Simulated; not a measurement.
# BeTe: computed property card

BeTe:
```yaml
crystal:
  lattice:
    - [0.00000, 2.80239, 2.80239]
    - [2.80239, 0.00000, 2.80239]
    - [2.80239, 2.80239, 0.00000]
  atoms:
    - { symbol: Be, position: [0.00000, 0.00000, 0.00000] }
    - { symbol: Te, position: [0.25000, 0.25000, 0.25000] }
```

Space group F-43m (No. 216), zinc blende; conventional cell a = b = c = 5.6048 Å, α = β = γ = 90.00°.

Method: PBEsol in a plane-wave PAW code. Structure relaxed to zero pressure with the same functional. Other levels are named where they apply.

**Cell and energy**

```
Item                                                           Value
-----------------------------------------------------  -------------
Volume per atom                                             22.01 Å³
Density                                                   5.15 g/cm³
Formation energy from the elements (no fitted shifts)  -0.35 eV/atom
```

**Electronic structure**

```
Quantity                                                                                                                   Value
---------------------------------------------------------------------  ---------------------------------------------------------
Band gap                                                                                                      1.84 eV (indirect)
Valence-band maximum                                                                                                        at Γ
Conduction-band minimum                                                                              at X (3 equivalent valleys)
Smallest direct gap on the standard path                                                                                 3.61 eV
Electron effective mass                                                                    0.25, 0.25, 1.4 mₑ (principal values)
Electron effective mass with spin–orbit coupling                                           0.25, 0.25, 1.4 mₑ (principal values)
Hole effective mass, band 1 of 3 at the edge                            0.34 along [100], 2.6 along [110], 0.80 along [111] (mₑ)
Hole effective mass, band 2 of 3 at the edge                           0.34 along [100], 0.33 along [110], 0.80 along [111] (mₑ)
Hole effective mass, band 3 of 3 at the edge                           0.20 along [100], 0.13 along [110], 0.12 along [111] (mₑ)
Hole effective mass with spin–orbit coupling, band 1 of 2 at the edge  0.31 along [100], 0.59 along [110], 0.73 along [111] (mₑ)
Hole effective mass with spin–orbit coupling, band 2 of 2 at the edge  0.21 along [100], 0.16 along [110], 0.15 along [111] (mₑ)
HSE06 gap on the PBEsol cell                                                                                             2.62 eV
Gap with spin–orbit coupling                                                                                             1.54 eV
```

**Mechanics**

```
Item                                                                                          Value
-----------------------------------------------------------  --------------------------------------
Bulk modulus (Birch–Murnaghan fit)                                                         60.3 GPa
Pressure derivative B′                                                                          4.0
Elastic constants (relaxed ions, GPa)                             C11 = 100, C12 = 40.4, C44 = 50.6
Mechanical stability                                         stable (all eigenvalues of C positive)
Hill bulk and shear moduli                                                        60.3 and 41.0 GPa
Young's modulus                                                                             100 GPa
Poisson's ratio                                                                                0.22
Debye temperature from the elastic constants                                                  332 K
Piezoelectric stress constants (proper, relaxed ions, C/m²)                 e14 = e25 = e36 = -0.18
```

**Dielectric response**

```
Quantity                                                 Value
----------------------------------------  --------------------
Electronic dielectric constant ε∞ (DFPT)                  7.54
Born charges (a third of the trace)       Be +1.31, Te -1.31 e
Largest static χ(2) component                          12 pm/V
```

**Phonons**

```
Quantity                                                            Result
--------------------------------------------------  ----------------------
Highest zone-centre frequency (without LO–TO term)                470 cm⁻¹
Zone-centre stability                               no imaginary mode at Γ
```

Measured values beside these (the calculation is for a static lattice, so differences also hold thermal and zero-point effects unless the basis says static lattice):

| quantity | measured | PBEsol | basis and source |
|---|---|---|---|
| gap (eV) | 2.80 | 1.84 (1.54 with spin–orbit coupling); HSE06 2.62 | temperature not stated; as given in arXiv:1807.05623 |
| a (Å) | 5.626 | 5.605 | temperature not stated; as given in Fabio Bernardini, Maria Peressi, Vincenzo Fiorentini, Physical review. B, Condensed matter (2000), arXiv:cond-mat/0007180 |
| B₀ (GPa) | 67.0 | 60.3 | room temperature; as given in arXiv:2303.01780 |

The cell was relaxed with PBEsol under the symmetry of its start. Signs of piezoelectric constants follow the polarity of the cell as given. The references are the lowest solids computed at this level, not always the standard phases. Scalar-relativistic: spin–orbit coupling is off unless named, which matters more the heavier the elements.

Potentials: the earlier of the program's two PAW sets. The files were generated under PBE; for other functionals the program regenerates the frozen cores, and for LDA and PBEsol the local potential too.
